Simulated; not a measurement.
# BeNaH (singlet): one geometry, many settings at distance Be1–H3 = 1.369 Å, part 2 of 2

Gaussian basis; the settings change from run to run. The steps go on from the part before.

## (5) CCSDT(Q) on RHF/6-31G

in.yaml reads:

```yaml
crystal:
  periodic: [false, false, false]
  atoms:
    - {symbol: Be, position_ang: [0.000000, 0.000000, 0.436100]}
    - {symbol: Na, position_ang: [0.000000, 0.000000, -2.241300]}
    - {symbol: H, position_ang: [0.000000, 0.000000, 1.805200]}
basis:
  gaussian: {orbitals: 6-31G}
magnetization: {spin_polarized: false}
correlation: {method: ccsdt_q, electrons: outside_noble_gas}
scf: {omitted_lower_state_checks: [cluster_reference]}
output: {forces: true}
```

Command:

```
> dft run in.yaml --threads 1 --pin off --events-out ev --progress --plain --max-ram 2393MiB
```

The log of the run:

```text
Functional definition: HF
  name "HF"
  cite "Fock, Z. Phys. 61, 126 (1930) doi:10.1007/BF01340294"
  parent pbe
  exchange = exact_x
  correlation = 0
these checks for a lower state are left out or cut short: cluster_reference
480 factors; integrals over basis functions are off by at most 2.4e-7 eV
mean field evaluation 1: about -4815.9928 eV, gradient 6.9e0 eV
mean field evaluation 2: about -4815.9931 eV, gradient 6.8e0 eV
mean field evaluation 4: about -4816.4750 eV, gradient 2.6e-1 eV
mean field evaluation 8: about -4816.4751 eV, gradient 7.5e-4 eV
mean field -4816.47514630 eV, -177.0021969024 hartree, gradient 1.1e-6 eV, S^2 0.000000; 0 other end points of the search recorded, 0 dependent functions left out
6 core orbitals not correlated: weight in the atoms' cores, before any rotation towards them, 1.000 or more for the frozen orbitals, at most 0.000 for the correlated occupied ones
reference -4816.47514630 eV, -177.0021969024 hartree; 2, 2 occupied and 16, 16 virtual orbitals, 480 factors
second order -0.85536238 eV of doubles, -0.00000000 eV of singles
cycle   1  -1.11008009 eV  change   -2.5e-1 eV  update   6.7e-2
cycle   2  -1.30266440 eV  change   -1.9e-1 eV  update   3.5e-2
cycle   3  -1.31437928 eV  change   -1.2e-2 eV  update   1.1e-2
cycle   4  -1.31699204 eV  change   -2.6e-3 eV  update   5.4e-3
cycle   5  -1.31818413 eV  change   -1.2e-3 eV  update   2.5e-3
cycle   6  -1.31823285 eV  change   -4.9e-5 eV  update   1.1e-3
cycle   7  -1.31806710 eV  change    1.7e-4 eV  update   4.0e-4
cycle   8  -1.31817238 eV  change   -1.1e-4 eV  update   1.6e-4
cycle   9  -1.31816814 eV  change    4.2e-6 eV  update   7.3e-5
cycle  10  -1.31812187 eV  change    4.6e-5 eV  update   2.9e-5
cycle  11  -1.31811589 eV  change    6.0e-6 eV  update   1.1e-5
cycle  12  -1.31811611 eV  change   -2.2e-7 eV  update   4.0e-6
cycle  13  -1.31811955 eV  change   -3.4e-6 eV  update   1.7e-6
cycle  14  -1.31812012 eV  change   -5.7e-7 eV  update   4.9e-7
cycle  15  -1.31811992 eV  change    2.0e-7 eV  update   2.0e-7
perturbative correction -0.00095433 eV, -0.0000350709 hartree
the calculation of the forces begins
Total energy: -4817.79422054 eV, -177.0506719868 hartree
Atom 0 at     0.000000     0.000000     0.436100 Å, force     0.000000    -0.000000    -0.042575 eV/Å
Atom 1 at     0.000000     0.000000    -2.241300 Å, force     0.000000     0.000000    -0.164625 eV/Å
Atom 2 at     0.000000     0.000000     1.805200 Å, force    -0.000000     0.000000     0.207200 eV/Å
Dipole moment:     0.000000     0.000000    -0.963212 e Å
Checks for a lower state left out: cluster_reference
```

Wall time 0.93 s (1 thread of Intel Xeon at 2.60GHz, shared host).

From the report: correlation -1.3191 eV; T1 0.026; largest double amplitude 0.08.

## (6) CISD/cc-pVTZ-DK

in.yaml reads:

```yaml
crystal:
  periodic: [false, false, false]
  atoms:
    - {symbol: Be, position_ang: [0.000000, 0.000000, 0.436100]}
    - {symbol: Na, position_ang: [0.000000, 0.000000, -2.241300]}
    - {symbol: H, position_ang: [0.000000, 0.000000, 1.805200]}
basis:
  gaussian: {orbitals: cc-pVTZ-DK}
correlation: {active_space: {ras: {orbitals: [2, 0, 70], electrons: 4, max_holes: 2, max_particles: 2}, fixed_orbitals: true}}
```

Same command.

The log of the run:

```text
Functional definition: HF
  name "HF"
  cite "Fock, Z. Phys. 61, 126 (1930) doi:10.1007/BF01340294"
  parent pbe
  exchange = exact_x
  correlation = 0
453 factors; integrals over basis functions are off by at most 1.1e-3 eV
mean field evaluation 1: about -4822.4486 eV, gradient 7.5e0 eV
mean field evaluation 2: about -4822.4553 eV, gradient 7.5e0 eV
mean field evaluation 4: about -4822.9553 eV, gradient 3.4e-1 eV
mean field evaluation 8: about -4822.9563 eV, gradient 4.0e-5 eV
mean field -4822.95631614 eV, -177.2403755011 hartree, gradient 1.4e-6 eV, S^2 0.000000; 0 other end points of the search recorded, 0 dependent functions left out
reference -4822.95631614 eV, -177.2403755011 hartree; 8, 8 occupied and 70, 70 virtual orbitals, 453 factors
state -4825.00811698 eV, -177.3157777910 hartree
Total energy: -4825.00811698 eV, -177.3157777910 hartree
Relativity: scalar
```

Wall time 1.9 s (1 thread of Intel Xeon at 2.60GHz, shared host).

From the report: 7,387 determinants.

## (7) MRCISD+Q(4,7)/cc-pVDZ

in.yaml reads:

```yaml
crystal:
  periodic: [false, false, false]
  atoms:
    - {symbol: Be, position_ang: [0.000000, 0.000000, 0.436100]}
    - {symbol: Na, position_ang: [0.000000, 0.000000, -2.241300]}
    - {symbol: H, position_ang: [0.000000, 0.000000, 1.805200]}
basis:
  gaussian: {orbitals: cc-pVDZ}
correlation: {method: fic_mrcisd_q, electrons: outside_noble_gas, active_space: {window: {electrons: 4, orbitals: 7}, states: [{multiplicity: 1, weights: [0.5, 1, 1, 1]}, {multiplicity: 3, weights: [1]}], root: 0}}
scf: {lower_state_search: full}
```

Same command.

The log of the run:

```text
Functional definition: HF
  name "HF"
  cite "Fock, Z. Phys. 61, 126 (1930) doi:10.1007/BF01340294"
  parent pbe
  exchange = exact_x
  correlation = 0
646 factors; integrals over basis functions are off by at most 2.3e-7 eV
mean field evaluation 1: about -4816.4600 eV, gradient 7.1e0 eV
mean field evaluation 2: about -4816.5008 eV, gradient 7.2e0 eV
mean field evaluation 4: about -4816.9849 eV, gradient 2.9e-1 eV
mean field evaluation 8: about -4816.9854 eV, gradient 2.3e-3 eV
mean field -4816.98543787 eV, -177.0209497716 hartree, gradient 4.4e-7 eV, S^2 0.000000; 0 other end points of the search recorded, 0 dependent functions left out
reference -4816.98543787 eV, -177.0209497716 hartree; 8, 8 occupied and 29, 29 virtual orbitals, 646 factors
state -4817.73450264 eV, -177.0484773944 hartree
state -4815.28040248 eV, -176.9582908770 hartree
state -4814.94620750 eV, -176.9460094380 hartree
state -4814.94620750 eV, -176.9460094380 hartree
contracted CI cycle   1: correlation 0.00000000 eV, 0.0000000000 hartree, residual 6.48e0 eV
contracted CI cycle   2: correlation -1.02505482 eV, -0.0376700700 hartree, residual 1.57e0 eV
contracted CI cycle   3: correlation -1.09356524 eV, -0.0401877814 hartree, residual 5.49e-1 eV
contracted CI cycle   4: correlation -1.10151646 eV, -0.0404799834 hartree, residual 2.03e-1 eV
contracted CI cycle   5: correlation -1.10255305 eV, -0.0405180772 hartree, residual 8.07e-2 eV
contracted CI cycle   6: correlation -1.10269187 eV, -0.0405231788 hartree, residual 2.52e-2 eV
contracted CI cycle   7: correlation -1.10270594 eV, -0.0405236958 hartree, residual 9.17e-3 eV
contracted CI cycle   8: correlation -1.10270777 eV, -0.0405237631 hartree, residual 3.13e-3 eV
contracted CI cycle   9: correlation -1.10270798 eV, -0.0405237709 hartree, residual 1.09e-3 eV
contracted CI cycle  10: correlation -1.10270801 eV, -0.0405237719 hartree, residual 4.03e-4 eV
state -4817.73450264 eV, -177.0484773944 hartree; corrected -4818.89114583 eV, -177.0909832476 hartree
contracted CI cycle   1: correlation 0.00000000 eV, 0.0000000000 hartree, residual 6.18e0 eV
contracted CI cycle   2: correlation -0.87306747 eV, -0.0320846378 hartree, residual 1.55e0 eV
contracted CI cycle   3: correlation -0.94316129 eV, -0.0346605380 hartree, residual 6.06e-1 eV
contracted CI cycle   4: correlation -0.95413288 eV, -0.0350637366 hartree, residual 2.58e-1 eV
contracted CI cycle   5: correlation -0.95598225 eV, -0.0351316998 hartree, residual 1.16e-1 eV
contracted CI cycle   6: correlation -0.95631889 eV, -0.0351440709 hartree, residual 4.32e-2 eV
contracted CI cycle   7: correlation -0.95636969 eV, -0.0351459378 hartree, residual 1.99e-2 eV
contracted CI cycle   8: correlation -0.95637987 eV, -0.0351463119 hartree, residual 7.90e-3 eV
contracted CI cycle   9: correlation -0.95638139 eV, -0.0351463680 hartree, residual 3.14e-3 eV
contracted CI cycle  10: correlation -0.95638161 eV, -0.0351463760 hartree, residual 1.12e-3 eV
contracted CI cycle  11: correlation -0.95638164 eV, -0.0351463770 hartree, residual 3.92e-4 eV
state -4815.28040248 eV, -176.9582908770 hartree; corrected -4816.27940098 eV, -176.9950033946 hartree
contracted CI cycle   1: correlation 0.00000000 eV, 0.0000000000 hartree, residual 5.91e0 eV
contracted CI cycle   2: correlation -0.80376121 eV, -0.0295376795 hartree, residual 1.44e0 eV
contracted CI cycle   3: correlation -0.88858904 eV, -0.0326550447 hartree, residual 7.60e-1 eV
contracted CI cycle   4: correlation -0.91293349 eV, -0.0335496868 hartree, residual 4.26e-1 eV
contracted CI cycle   5: correlation -0.92123860 eV, -0.0338548942 hartree, residual 2.40e-1 eV
contracted CI cycle   6: correlation -0.92306352 eV, -0.0339219585 hartree, residual 1.05e-1 eV
contracted CI cycle   7: correlation -0.92337237 eV, -0.0339333087 hartree, residual 5.14e-2 eV
contracted CI cycle   8: correlation -0.92342678 eV, -0.0339353083 hartree, residual 1.89e-2 eV
contracted CI cycle   9: correlation -0.92343559 eV, -0.0339356319 hartree, residual 6.68e-3 eV
contracted CI cycle  10: correlation -0.92343672 eV, -0.0339356736 hartree, residual 1.99e-3 eV
contracted CI cycle  11: correlation -0.92343682 eV, -0.0339356771 hartree, residual 6.43e-4 eV
contracted CI cycle   1: correlation 0.00000000 eV, 0.0000000000 hartree, residual 5.91e0 eV
contracted CI cycle   2: correlation -0.80376121 eV, -0.0295376795 hartree, residual 1.44e0 eV
contracted CI cycle   3: correlation -0.88858904 eV, -0.0326550448 hartree, residual 7.60e-1 eV
contracted CI cycle   4: correlation -0.91293349 eV, -0.0335496869 hartree, residual 4.26e-1 eV
contracted CI cycle   5: correlation -0.92123860 eV, -0.0338548942 hartree, residual 2.40e-1 eV
contracted CI cycle   6: correlation -0.92306352 eV, -0.0339219586 hartree, residual 1.05e-1 eV
contracted CI cycle   7: correlation -0.92337237 eV, -0.0339333087 hartree, residual 5.14e-2 eV
contracted CI cycle   8: correlation -0.92342678 eV, -0.0339353084 hartree, residual 1.89e-2 eV
contracted CI cycle   9: correlation -0.92343559 eV, -0.0339356320 hartree, residual 6.68e-3 eV
contracted CI cycle  10: correlation -0.92343672 eV, -0.0339356737 hartree, residual 1.99e-3 eV
contracted CI cycle  11: correlation -0.92343682 eV, -0.0339356772 hartree, residual 6.43e-4 eV
state -4814.94620750 eV, -176.9460094380 hartree; corrected -4815.94452524 eV, -176.9826969382 hartree
state -4814.94620750 eV, -176.9460094380 hartree; corrected -4815.94452524 eV, -176.9826969381 hartree
state -4816.16361370 eV, -176.9907482904 hartree
contracted CI cycle   1: correlation 0.00000000 eV, 0.0000000000 hartree, residual 5.70e0 eV
contracted CI cycle   2: correlation -0.68332148 eV, -0.0251116012 hartree, residual 1.26e0 eV
contracted CI cycle   3: correlation -0.71960358 eV, -0.0264449436 hartree, residual 3.76e-1 eV
contracted CI cycle   4: correlation -0.72352831 eV, -0.0265891748 hartree, residual 1.57e-1 eV
contracted CI cycle   5: correlation -0.72415848 eV, -0.0266123334 hartree, residual 5.73e-2 eV
contracted CI cycle   6: correlation -0.72423632 eV, -0.0266151940 hartree, residual 1.98e-2 eV
contracted CI cycle   7: correlation -0.72424554 eV, -0.0266155327 hartree, residual 6.46e-3 eV
contracted CI cycle   8: correlation -0.72424640 eV, -0.0266155644 hartree, residual 1.99e-3 eV
contracted CI cycle   9: correlation -0.72424649 eV, -0.0266155675 hartree, residual 6.31e-4 eV
state -4816.16361370 eV, -176.9907482904 hartree; corrected -4816.90702586 eV, -177.0180681836 hartree
Total energy: -4818.89114583 eV, -177.0909832476 hartree
```

Run time: 6.5 s. Hardware: 1 thread of Intel Xeon at 2.60GHz, shared host.

From the report: 151 determinants; active occupations (of the averaged states) 1.98, 1.12, 0.41, 0.22, 0.22, 0.03, 0.02.

## (8) All runs side by side

```csv
level,correlated,functions,energy (eV),time
MP2 on RHF/def2-mTZVP,all,28,-4820.1046,0.24 s
CCSD on UHF/6-31G,valence,24,-4817.8312,1.1 s
"BCCD(T)/6-31G (beside a point charge, on PBE0 orbitals)",outside noble gas,24,-4817.8890,2 s
CCSDT(Q) on RHF/6-31G,outside noble gas,24,-4817.7942,0.93 s
CISD/cc-pVTZ-DK,outside noble gas,78,-4825.0081,1.9 s
"MRCISD+Q(4,7)/cc-pVDZ (lowest root of an average)",outside noble gas,37,-4818.8911,6.5 s
```

## (9) What came out

What follows sums up all 2 parts.

| quantity | value |
| --- | --- |
| runs | 6 |
| quickest | MP2 on RHF/def2-mTZVP, 0.24 s |
| slowest | MRCISD+Q(4,7)/cc-pVDZ (lowest root of an average), 6.5 s |

Total energies in different bases, with other cores or another treatment of relativity can't be set against each other. MRCISD+Q(4,7)/cc-pVDZ (lowest root of an average) took 27 times as long as MP2 on RHF/def2-mTZVP; the jobs differ in more than the method.
